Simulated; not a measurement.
System: body-centred tetragonal In. Method: BLYP (PAW).

Numerical settings: plane-wave cutoff 520 eV, 24×24×24 k mesh, Fermi–Dirac smearing 0.05 eV, scalar-relativistic PAW data made under PBE.

Shape and atoms are relaxed at each volume.

Pressure at four volumes; x = ln(V/31.006 Å³). One pressure is withheld.

| V (Å³/atom) | x | P (GPa) |
|---|---|---|
| 29.766 | -0.0408 | 1.060 |
| 31.006 | 0.0000 | 0.007 |
| 31.626 | 0.0198 | -0.429 |
| 32.246 | 0.0392 | ? |

**Question.** Pass a parabola P(x) through the three rows shown, estimate the bulk modulus and its pressure derivative near zero pressure, and predict the withheld pressure.

**Answer.** Slopes between the rows: (0.007 − (1.060))/(0.0000 − (-0.0408)) = -25.81 and (-0.429 − (0.007))/(0.0198 − (0.0000)) = -22.02 GPa. Their difference over the span 0.0606 is c = 3.79/0.0606 = 62.5 GPa, so P(x) = 1.060 + (-25.81)(x − (-0.0408)) + 62.5 (x − (-0.0408))(x − (0.0000)). At the middle row B = −dP/dx = −[-25.81 + 62.5 × 0.0408] = 23.3 GPa, and B′ = dB/dP = 2c/B = 5.4. At x = 0.0392 the parabola gives -0.809 GPa; the run gives -0.814 GPa. The Birch–Murnaghan fit to the energies at all volumes has B0 = 23.2 GPa and B′ = 5.2.

Measured, for comparison: bulk modulus 44.7 GPa (copied from a table, unchecked, extrapolated to 0 K and zero-point effects removed; as tabulated in Lejaeghere et al. (2013), arXiv:1204.2733). Computed (rounded) less measured: bulk modulus not scored (unchecked).

Note: the cell is over a tenth larger than the published one: the level's own overestimate first of all, though another phase or state, or a fault of the published cell, is possible; the bulk modulus comes from volumes at which shape and atoms were relaxed.

Spin–orbit coupling is not included.
